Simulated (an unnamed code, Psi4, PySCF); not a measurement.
Molecule: ethyl chloride, C$_{2}$H$_{5}$Cl (charge 0, singlet). SMILES: CCCl
Geometry from a B3LYP-D3(BJ)/def2-TZVP (unnamed code) optimisation:
```
C
H 1 1.0874
H 1 1.0874 2 109.04
C 1 1.5122 2 112.08 3 -124.70
H 4 1.0899 1 111.03 2 -58.14
H 4 1.0899 5 108.44 1 122.25
H 4 1.0932 5 108.41 6 117.50
Cl 1 1.8106 2 105.94 3 113.62
```

B3LYP/LANL2DZ beside other levels, property by property. Set-up: 6-311+G** with 5d, 6d on Na to Ar in the unnamed code; no dispersion term unless named; open shells spin-unrestricted; LANL2DZ with its own core potentials from Na on; atomisation electronic, to ground-state atoms; valence correlation only; spin-orbit terms left out; non-relativistic; 6-31G* and kin with 6d, 5d where marked. CBS(X,Y): correlation extrapolated as X^-3; Hartree-Fock from the larger set. The bracket is a focal-point correction in the basis named. First-principles rows: single points at B3LYP-D3(BJ) geometries (unnamed code), with unscaled harmonic terms from B3LYP/6-31G* at its own minima, enthalpies of formation by atomisation with measured atoms.

Measured values: Active Thermochemical Tables 1.112 (ions: stationary electron), as tabulated in the package chemicals; Active Thermochemical Tables 1.112 (ions: stationary electron), as tabulated in the package chemicals; G2/97 table in ASE (Curtiss et al.); NIST CCCBDB, as tabulated in the package chemicals; they hold spin-orbit and core effects, anharmonicity. Coupled cluster (unnamed code) is a level with limits of its own, used here on species with T1 under 0.025 (0.045 for open shells) and stable references: (a) RI-MP2/CBS(aug-cc-pV(T+d)Z,aug-cc-pV(Q+d)Z)+[CCSD(T)-MP2]/aug-cc-pV(T+d)Z; (b) RI-MP2/CBS(cc-pV(T+d)Z,cc-pV(Q+d)Z)+[CCSD(T)-MP2]/cc-pV(T+d)Z.

| property | B3LYP/LANL2DZ (unnamed code) | B3LYP/6-311+G** (unnamed code) | M06-2X/6-31G* (5d) (PySCF) | wB97X-D/6-31G* (Psi4) | to compare with |
|---|---|---|---|---|---|
| C-Cl bond dissociation enthalpy at 298 K, to [CH2]C (C2H5) + Cl atom (kcal/mol) | 68.3 | 77.3 | 86.0 | 84.1 | 84.5 measured |
| atomisation energy (kcal/mol) | 666.0 | 682.8 | 692.3 | 692.1 | 692.2 coupled cluster (a) |
| enthalpy of formation at 298 K (kcal/mol) | -0.7 | -17.5 | -27.0 | -26.8 | -26.6 measured |
| C-H bond dissociation enthalpy at 298 K, to [CH2]CCl + H atom (kcal/mol) | 97.5 | 97.8 | 101.6 | 101.3 | 102.3 coupled cluster (b) |
| C-H bond dissociation enthalpy at 298 K, to C[CH]Cl + H atom (kcal/mol) | 99.9 | 95.0 | 98.2 | 96.9 | 98.1 coupled cluster (b) |
| size of the dipole moment (D) | 2.43 | 2.25 | 2.28 | 2.31 | 2.05 measured |

As the rows show:
- C-Cl bond dissociation enthalpy at 298 K, to [CH2]C (C2H5) + Cl atom: B3LYP/LANL2DZ lies 16.2 kcal/mol below the measured value.
- atomisation energy: B3LYP/LANL2DZ lies 26.2 kcal/mol below coupled cluster.
- enthalpy of formation at 298 K: B3LYP/LANL2DZ lies 25.9 kcal/mol above the measured value.
- C-H bond dissociation enthalpy at 298 K, to [CH2]CCl + H atom: B3LYP/LANL2DZ lies 4.8 kcal/mol below coupled cluster.
- C-H bond dissociation enthalpy at 298 K, to C[CH]Cl + H atom: B3LYP/LANL2DZ lies 1.8 kcal/mol above coupled cluster.
- size of the dipole moment: B3LYP/LANL2DZ lies 0.38 D above the measured value.

The properties are those with a value to compare with, at most eight drawn at random. No case is left out for the size of its miss. Left out are saddle points of the reference geometry, anions that the best level run finds unbound, excited spin states, species near biochemistry, cases with under five habitual levels, runs that failed or whose electronic state is in doubt, and table entries that another table contradicts.
